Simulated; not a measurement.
# H2S (singlet): trial inputs and their diagnosis at distance S1–H3 = 2.165 Å

2 inputs are run for H2S (singlet) as typed; the log has to tell whether the result can be used and what must change.

Program: an electronic-structure code, Gaussian basis. Level of theory: the settings change from run to run. These are calculated values, not measurements.

14 further runs of the same task are left out: 9 that didn't finish, 5 set aside as unsound or not needed. Runs told in other sessions of the task aren't counted.

### 1 The geometry

The geometry derives from a PBE0/def2-TZVP stationary point (not a proven minimum). One bond is set to the value named and the two fragments are kept rigid.

3 atoms, charge 0, spin multiplicity 1.

Atoms are counted from 1 here; the program's logs count them from 0.

Bond lengths: S1–H2 1.341 Å.

### 2 Input 1

in.yaml reads:

```yaml
crystal:
  periodic: [false, false, false]
  atoms:
    - {symbol: S, position_ang: [0.000000, -0.071838, -0.017570]}
    - {symbol: H, position_ang: [0.000000, 0.857313, -0.984772]}
    - {symbol: H, position_ang: [0.000000, 1.428022, 1.543726]}
basis:
  gaussian: {orbitals: "6-31G*"}
magnetization: {spin_polarized: false}
hamiltonian: {xc: {name: PBE0}}
correlation: {method: ccsdt_q_b, electrons: outside_noble_gas}
nroots: 3
```

Launch:

```sh
$ dft run in.yaml --threads 1 --pin off --events-out ev --progress --plain --max-ram 2393MiB
```

What it wrote:

```text
Error: YAML parse error: error: line 12 column 1: unknown field `nroots`, expected one of crystal, accuracy, basis, kpoints, hamiltonian, magnetization, projection, total_charge, correlation, batch, efield, external_charges, scf, relax, neb, saddle, md, ramp, phonons, dielectric, real_time, elastic, magnetic_configurations, gw, evaluate, workflow, output, checkpoint, execution
  --> <input>:12:1
   |
10 | hamiltonian: {xc: {name: PBE0}}
11 | correlation: {method: ccsdt_q_b, electrons: outside_noble_gas}
12 | nroots: 3
   | ^ unknown field `nroots`, expected one of crystal, accuracy, basis, kpoints, hamiltonian, magnetization, projection, total_charge, correlation, batch, efield, external_charges, scf, relax, neb, saddle, md, ramp, phonons, dielectric, real_time, elastic, magnetic_configurations, gw, evaluate, workflow, output, checkpoint, execution
```

It took 0.03 s on 1 thread of Arm Neoverse V1, shared host.

What is wrong: The run was refused. The input holds a key that the program doesn't read here. Cure: remove it or spell it as the reference does.

### 3 Input 2

in.yaml reads:

```yaml
crystal:
  periodic: [false, false, false]
  atoms:
    - {symbol: S, position_ang: [0.000000, -0.071838, -0.017570]}
    - {symbol: H, position_ang: [0.000000, 0.857313, -0.984772]}
    - {symbol: H, position_ang: [0.000000, 1.428022, 1.543726]}
basis:
  gaussian: {orbitals: "6-31G*"}
correlation: {active_space: {window: {electrons: 6, orbitals: 2}}}
accuracy: high
```

Launched as before.

What it wrote:

```text
Functional definition: HF
  name "HF"
  cite "Fock, Z. Phys. 61, 126 (1930) doi:10.1007/BF01340294"
  parent pbe
  exchange = exact_x
  correlation = 0
379 factors; integrals over basis functions are off by at most 3.3e-9 eV
mean field evaluation 1: about -10843.8396 eV, gradient 1.4e1 eV
mean field evaluation 2: about -10843.8406 eV, gradient 1.4e1 eV
mean field evaluation 4: about -10844.9893 eV, gradient 1.5e0 eV
mean field evaluation 8: about -10845.0058 eV, gradient 2.2e-5 eV
mean field -10845.00584597 eV, -398.5466138304 hartree, gradient 1.4e-8 eV, S^2 0.000000; 0 other end points of the search recorded, 0 dependent functions left out
reference -10845.00584597 eV, -398.5466138304 hartree; 9, 9 occupied and 14, 14 virtual orbitals, 379 factors
Error: 6 electrons in 2 orbitals form no window around the highest filled level of the reference
```

It took 0.15 s on 1 thread of Arm Neoverse V1, shared host.

Diagnosis: The run stopped with an error. The active window can't be built from these electrons and orbitals. To mend it, choose counts that fit the spin, the electrons and the basis.

### 4 How the runs ended

| input | level | ended | cause | time |
| --- | --- | --- | --- | --- |
| 1 | CCSDT(Q)/B/6-31G* | refused | the input holds a key that the program doesn't read here | 0.03 s |
| 2 | CASSCF(6,2)/6-31G* | stopped by an error | the active window can't be built from these electrons and orbitals | 0.15 s |

1 refused, 1 stopped by an error.
